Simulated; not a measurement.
# BF+ (doublet): one geometry, many settings at distance B1–F2 = 1.212 Å

Aim: run BF+ (doublet) at one geometry under a spread of methods and options, and see what each costs and gives.

Program: an electronic-structure code, Gaussian basis. Level of theory: the settings change from run to run. These are calculated values, not measurements.

30 further runs of the same task are left out: 8 for a known fault of the program, 14 that didn't finish, 8 set aside as unsound or not needed. Runs told in other sessions of the task aren't counted.

**1. What is computed**

The geometry derives from a PBE0/def2-TZVP stationary point (not a proven minimum). One bond is set to the value named and the two fragments are kept rigid.

2 atoms, charge 1, spin multiplicity 2.

Atoms are counted from 1 here; the program's logs count them from 0.

Bond lengths: B1–F2 1.212 Å.

Coordinates:

```xyz
2

B     0.0000    0.0000    0.0000
F     0.0000    0.0000    1.2123
```

**2. MRCISD+Q(relaxed)(5,3)/6-31G**

File in.yaml:

```yaml
crystal:
  periodic: [false, false, false]
  atoms:
    - {symbol: B, position_ang: [0.000000, 0.000000, 0.000000]}
    - {symbol: F, position_ang: [0.000000, 0.000000, 1.212300]}
basis:
  gaussian: {orbitals: 6-31G}
total_charge: 1
magnetization: {spin_polarized: false, initial_magnetization: 1}
correlation: {method: fic_mrcisd_q_relaxed, electrons: all, active_space: {window: {electrons: 5, orbitals: 3}}}
scf: {lower_state_search: off}
```

The run is started by

```sh
$ dft run in.yaml --threads 1 --pin off --events-out ev --progress --plain --max-ram 2393MiB
```

Log:

```text
Functional definition: HF
  name "HF"
  cite "Fock, Z. Phys. 61, 126 (1930) doi:10.1007/BF01340294"
  parent pbe
  exchange = exact_x
  correlation = 0
these checks for a lower state are left out or cut short: stability, starts, cluster_reference, orbital_swaps, neighbouring_geometries, increment
201 factors; integrals over basis functions are off by at most 1.2e-4 eV
mean field evaluation 1: about -3358.2221 eV, gradient 6.2e1 eV
mean field evaluation 2: about -3358.2315 eV, gradient 6.2e1 eV
mean field evaluation 4: about -3365.6242 eV, gradient 2.3e0 eV
mean field evaluation 8: about -3365.6684 eV, gradient 5.9e-2 eV
mean field -3365.66844490 eV, -123.6860340182 hartree, gradient 2.7e-6 eV, S^2 0.750000; 0 other end points of the search recorded, 0 dependent functions left out
reference -3365.66844490 eV, -123.6860340182 hartree; 7, 6 occupied and 11, 12 virtual orbitals, 201 factors
state -3365.66844490 eV, -123.6860340182 hartree
contracted CI cycle   1: correlation 0.00000000 eV, 0.0000000000 hartree, residual 2.24e1 eV
contracted CI cycle   2: correlation -3.86565006 eV, -0.1420600194 hartree, residual 3.51e0 eV
contracted CI cycle   3: correlation -4.07796664 eV, -0.1498625100 hartree, residual 1.66e0 eV
contracted CI cycle   4: correlation -4.11484778 eV, -0.1512178668 hartree, residual 5.25e-1 eV
contracted CI cycle   5: correlation -4.11830875 eV, -0.1513450550 hartree, residual 1.91e-1 eV
contracted CI cycle   6: correlation -4.11876292 eV, -0.1513617454 hartree, residual 5.32e-2 eV
contracted CI cycle   7: correlation -4.11879329 eV, -0.1513628618 hartree, residual 1.26e-2 eV
contracted CI cycle   8: correlation -4.11879490 eV, -0.1513629206 hartree, residual 3.08e-3 eV
contracted CI cycle   9: correlation -4.11879506 eV, -0.1513629265 hartree, residual 1.23e-3 eV
state -3365.66844490 eV, -123.6860340182 hartree; corrected -3370.00433856 eV, -123.8453751709 hartree
WARN: 2 active orbitals are nearly empty or full. The corrections depend on them more than the energy does, and are more stable in an active space without them
Total energy: -3370.00433856 eV, -123.8453751709 hartree
Checks for a lower state left out: stability, starts, cluster_reference, orbital_swaps, neighbouring_geometries, increment
```

Wall time 0.51 s (1 thread of Arm Neoverse N1, shared host).

From the report: 1 determinant; active occupations 2.00, 2.00, 1.00. The report marks this result as in doubt.

**3. BCCD on UHF/6-31G**

File in.yaml:

```yaml
crystal:
  periodic: [false, false, false]
  atoms:
    - {symbol: B, position_ang: [0.000000, 0.000000, 0.000000]}
    - {symbol: F, position_ang: [0.000000, 0.000000, 1.212300]}
basis:
  gaussian: {orbitals: 6-31G}
total_charge: 1
magnetization: {spin_polarized: true, initial_magnetization: 1}
correlation: {method: bccd, electrons: all}
output: {forces: true}
```

Launched as before.

Log:

```text
Functional definition: HF
  name "HF"
  cite "Fock, Z. Phys. 61, 126 (1930) doi:10.1007/BF01340294"
  parent pbe
  exchange = exact_x
  correlation = 0
201 factors; integrals over basis functions are off by at most 1.2e-4 eV
mean field evaluation 1: about -3358.1735 eV, gradient 4.5e1 eV
mean field evaluation 2: about -3358.1842 eV, gradient 4.5e1 eV
mean field evaluation 4: about -3365.6082 eV, gradient 2.5e0 eV
mean field evaluation 8: about -3365.6965 eV, gradient 1.8e-1 eV
mean field evaluation 16: about -3361.2995 eV, gradient 3.8e1 eV
mean field evaluation 32: about -3364.3937 eV, gradient 6.6e0 eV
mean field evaluation 64: about -3356.6348 eV, gradient 2.0e-3 eV
mean field evaluation 96: about -3354.7878 eV, gradient 1.6e0 eV
mean field -3365.69699451 eV, -123.6870831968 hartree, gradient 1.8e-6 eV, S^2 0.755758; 2 other end points of the search recorded, 0 dependent functions left out
reference -3365.69699451 eV, -123.6870831968 hartree; 7, 6 occupied and 11, 12 virtual orbitals, 201 factors
second order -4.27531762 eV of doubles, -0.00000000 eV of singles
cycle   1  -3.96671057 eV  change    3.1e-1 eV  update   8.8e-2
cycle   2  -4.18034222 eV  change   -2.1e-1 eV  update   3.5e-2
cycle   3  -4.21742025 eV  change   -3.7e-2 eV  update   1.7e-2
cycle   4  -4.21115921 eV  change    6.3e-3 eV  update   4.3e-3
cycle   5  -4.21073115 eV  change    4.3e-4 eV  update   1.8e-3
cycle   6  -4.21187565 eV  change   -1.1e-3 eV  update   6.8e-4
cycle   7  -4.21200111 eV  change   -1.3e-4 eV  update   2.7e-4
cycle   8  -4.21206649 eV  change   -6.5e-5 eV  update   1.1e-4
cycle   9  -4.21213506 eV  change   -6.9e-5 eV  update   4.0e-5
cycle  10  -4.21211976 eV  change    1.5e-5 eV  update   1.2e-5
cycle  11  -4.21211635 eV  change    3.4e-6 eV  update   3.5e-6
cycle  12  -4.21211536 eV  change    1.0e-6 eV  update   9.9e-7
the calculation of the forces begins
Total energy: -3369.90910987 eV, -123.8418755812 hartree
Atom 0 at     0.000000     0.000000     0.000000 Å, force    -0.000000     0.000000    -3.941186 eV/Å
Atom 1 at     0.000000     0.000000     1.212300 Å, force     0.000000     0.000000     3.941186 eV/Å
Dipole moment:     0.000000    -0.000000    -0.773556 e Å
```

It took 0.81 s on 1 thread of Arm Neoverse N1, shared host.

From the report: ⟨S²⟩ of the determinant 0.756 (pure doublet: 0.75); correlation -4.2121 eV; largest double amplitude 0.04.

**4. MRCISD+Q(7,7)/6-31G**

File in.yaml:

```yaml
crystal:
  periodic: [false, false, false]
  atoms:
    - {symbol: B, position_ang: [0.000000, 0.000000, 0.000000]}
    - {symbol: F, position_ang: [0.000000, 0.000000, 1.212300]}
basis:
  gaussian: {orbitals: 6-31G}
total_charge: 1
magnetization: {spin_polarized: false, initial_magnetization: 1}
correlation: {method: fic_mrcisd_q, electrons: valence, active_space: {window: {electrons: 7, orbitals: 7}}}
accuracy: high
```

The command is unchanged.

Log:

```text
Functional definition: HF
  name "HF"
  cite "Fock, Z. Phys. 61, 126 (1930) doi:10.1007/BF01340294"
  parent pbe
  exchange = exact_x
  correlation = 0
354 factors; integrals over basis functions are off by at most 2.9e-9 eV
mean field evaluation 1: about -3358.2221 eV, gradient 6.2e1 eV
mean field evaluation 2: about -3358.2316 eV, gradient 6.2e1 eV
mean field evaluation 4: about -3365.6244 eV, gradient 2.3e0 eV
mean field evaluation 8: about -3365.6685 eV, gradient 5.9e-2 eV
mean field evaluation 16: about -3365.6685 eV, gradient 1.3e-8 eV
mean field -3365.66852835 eV, -123.6860370849 hartree, gradient 1.3e-8 eV, S^2 0.750000; 3 other end points of the search recorded, 0 dependent functions left out
reference -3365.66852835 eV, -123.6860370849 hartree; 7, 6 occupied and 11, 12 virtual orbitals, 354 factors
state -3368.61113212 eV, -123.7941757788 hartree
contracted CI cycle   1: correlation 0.00000000 eV, 0.0000000000 hartree, residual 1.23e1 eV
contracted CI cycle   2: correlation -1.29107368 eV, -0.0474460827 hartree, residual 2.57e0 eV
contracted CI cycle   3: correlation -1.36623786 eV, -0.0502083152 hartree, residual 7.11e-1 eV
contracted CI cycle   4: correlation -1.37192700 eV, -0.0504173872 hartree, residual 2.41e-1 eV
contracted CI cycle   5: correlation -1.37255460 eV, -0.0504404511 hartree, residual 7.62e-2 eV
contracted CI cycle   6: correlation -1.37262410 eV, -0.0504430053 hartree, residual 2.65e-2 eV
contracted CI cycle   7: correlation -1.37263232 eV, -0.0504433072 hartree, residual 8.77e-3 eV
contracted CI cycle   8: correlation -1.37263311 eV, -0.0504433365 hartree, residual 2.67e-3 eV
contracted CI cycle   9: correlation -1.37263319 eV, -0.0504433392 hartree, residual 8.39e-4 eV
contracted CI cycle  10: correlation -1.37263320 eV, -0.0504433395 hartree, residual 2.86e-4 eV
contracted CI cycle  11: correlation -1.37263320 eV, -0.0504433396 hartree, residual 8.54e-5 eV
contracted CI cycle  12: correlation -1.37263320 eV, -0.0504433396 hartree, residual 2.15e-5 eV
state -3368.61113212 eV, -123.7941757788 hartree; corrected -3370.00493410 eV, -123.8453970569 hartree
Total energy: -3370.00493410 eV, -123.8453970569 hartree
```

It took 2.4 s on 1 thread of Arm Neoverse N1, shared host.

From the report: 321 determinants; active occupations 1.98, 1.98, 1.98, 1.00, 0.02, 0.02, 0.02.

**5. CCSDT(Q)/B on UHF/6-31G**

File in.yaml:

```yaml
crystal:
  periodic: [false, false, false]
  atoms:
    - {symbol: B, position_ang: [0.000000, 0.000000, 0.000000]}
    - {symbol: F, position_ang: [0.000000, 0.000000, 1.212300]}
basis:
  gaussian: {orbitals: 6-31G}
total_charge: 1
magnetization: {spin_polarized: true, initial_magnetization: 1}
correlation: {method: ccsdt_q_b, electrons: outside_noble_gas}
```

The command is unchanged.

Log:

```text
Functional definition: HF
  name "HF"
  cite "Fock, Z. Phys. 61, 126 (1930) doi:10.1007/BF01340294"
  parent pbe
  exchange = exact_x
  correlation = 0
344 factors; integrals over basis functions are off by at most 1.2e-7 eV
mean field evaluation 1: about -3358.1735 eV, gradient 4.5e1 eV
mean field evaluation 2: about -3358.1843 eV, gradient 4.5e1 eV
mean field evaluation 4: about -3365.6083 eV, gradient 2.5e0 eV
mean field evaluation 8: about -3365.6966 eV, gradient 1.8e-1 eV
mean field evaluation 16: about -3361.2995 eV, gradient 3.8e1 eV
mean field evaluation 32: about -3359.3240 eV, gradient 5.9e0 eV
mean field evaluation 64: about -3356.6350 eV, gradient 2.0e-3 eV
mean field evaluation 96: about -3354.7879 eV, gradient 1.6e0 eV
mean field -3365.69707863 eV, -123.6870862882 hartree, gradient 1.8e-6 eV, S^2 0.755758; 2 other end points of the search recorded, 0 dependent functions left out
2 core orbitals not correlated: weight in the atoms' cores, before any rotation towards them, 1.000 or more for the frozen orbitals, at most 0.000 for the correlated occupied ones
reference -3365.69707863 eV, -123.6870862882 hartree; 5, 4 occupied and 11, 12 virtual orbitals, 344 factors
second order -4.21764066 eV of doubles, -0.00000000 eV of singles
cycle   1  -3.94950732 eV  change    2.7e-1 eV  update   9.5e-2
cycle   2  -4.20270977 eV  change   -2.5e-1 eV  update   5.5e-2
cycle   3  -4.33331281 eV  change   -1.3e-1 eV  update   2.0e-2
cycle   4  -4.34485272 eV  change   -1.2e-2 eV  update   6.9e-3
cycle   5  -4.33867204 eV  change    6.2e-3 eV  update   3.9e-3
cycle   6  -4.33917994 eV  change   -5.1e-4 eV  update   1.9e-3
cycle   7  -4.34323213 eV  change   -4.1e-3 eV  update   1.0e-3
cycle   8  -4.34312533 eV  change    1.1e-4 eV  update   3.5e-4
cycle   9  -4.34296669 eV  change    1.6e-4 eV  update   1.1e-4
cycle  10  -4.34304942 eV  change   -8.3e-5 eV  update   5.9e-5
cycle  11  -4.34302339 eV  change    2.6e-5 eV  update   2.2e-5
cycle  12  -4.34302641 eV  change   -3.0e-6 eV  update   9.3e-6
cycle  13  -4.34302846 eV  change   -2.0e-6 eV  update   4.4e-6
cycle  14  -4.34302575 eV  change    2.7e-6 eV  update   1.4e-6
cycle  15  -4.34302468 eV  change    1.1e-6 eV  update   6.4e-7
perturbative correction -0.00189366 eV, -0.0000695907 hartree
Total energy: -3370.04199697 eV, -123.8467590922 hartree
```

It took 4.3 s on 1 thread of Arm Neoverse N1, shared host.

From the report: ⟨S²⟩ of the determinant 0.756 (pure doublet: 0.75); correlation -4.3449 eV; T1 0.022; largest double amplitude 0.05.

**6. CISD/def2-TZVP**

File in.yaml:

```yaml
crystal:
  periodic: [false, false, false]
  atoms:
    - {symbol: B, position_ang: [0.000000, 0.000000, 0.000000]}
    - {symbol: F, position_ang: [0.000000, 0.000000, 1.212300]}
basis:
  gaussian: {orbitals: def2-TZVP}
total_charge: 1
magnetization: {spin_polarized: false, initial_magnetization: 1}
correlation: {active_space: {ras: {orbitals: [4, 1, 55], electrons: 9, max_holes: 2, max_particles: 2}, fixed_orbitals: true}}
```

Same command.

Log:

```text
Functional definition: HF
  name "HF"
  cite "Fock, Z. Phys. 61, 126 (1930) doi:10.1007/BF01340294"
  parent pbe
  exchange = exact_x
  correlation = 0
407 factors; integrals over basis functions are off by at most 1.6e-3 eV
mean field evaluation 1: about -3361.1537 eV, gradient 6.9e1 eV
mean field evaluation 2: about -3361.1562 eV, gradient 6.9e1 eV
mean field evaluation 4: about -3368.7481 eV, gradient 3.0e0 eV
mean field evaluation 8: about -3368.8010 eV, gradient 2.7e-5 eV
mean field evaluation 16: about -3361.1359 eV, gradient 5.1e-5 eV
mean field -3368.80095060 eV, -123.8011514792 hartree, gradient 1.5e-6 eV, S^2 0.750000; 3 other end points of the search recorded, 0 dependent functions left out
reference -3368.80095060 eV, -123.8011514792 hartree; 7, 6 occupied and 55, 56 virtual orbitals, 407 factors
state -3376.37748865 eV, -124.0795841169 hartree
Total energy: -3376.37748865 eV, -124.0795841169 hartree
```

Wall time 4.9 s (1 thread of Arm Neoverse N1, shared host).

From the report: 33,356 determinants.

**7. All runs side by side**

Where basis and cores are those of an earlier FCI/6-31G run (-3370.0441 eV), and the records show the same count of frozen orbitals and kind of state, the miss against it is given; a blank cell means that this couldn't be shown. † marks a result that the program doubts.

| level | correlated | functions | energy (eV) | from FCI (meV) | time |
| --- | --- | --- | --- | --- | --- |
| MRCISD+Q(relaxed)(5,3)/6-31G † | all | 18 | -3370.0043 |  | 0.51 s |
| BCCD on UHF/6-31G | all | 18 | -3369.9091 |  | 0.81 s |
| MRCISD+Q(7,7)/6-31G | valence | 18 | -3370.0049 |  | 2.4 s |
| CCSDT(Q)/B on UHF/6-31G | outside noble gas | 18 | -3370.0420 | 2.1 | 4.3 s |
| CISD/def2-TZVP | outside noble gas | 62 | -3376.3775 |  | 4.9 s |

**8. Results**

```
quantity                                   value
    runs                                       5
quickest  MRCISD+Q(relaxed)(5,3)/6-31G †, 0.51 s
 slowest                   CISD/def2-TZVP, 4.9 s
```

In words: Total energies in different bases, with other cores or another treatment of relativity can't be set against each other. CISD/def2-TZVP took 10 times as long as MRCISD+Q(relaxed)(5,3)/6-31G †; the jobs differ in more than the method.
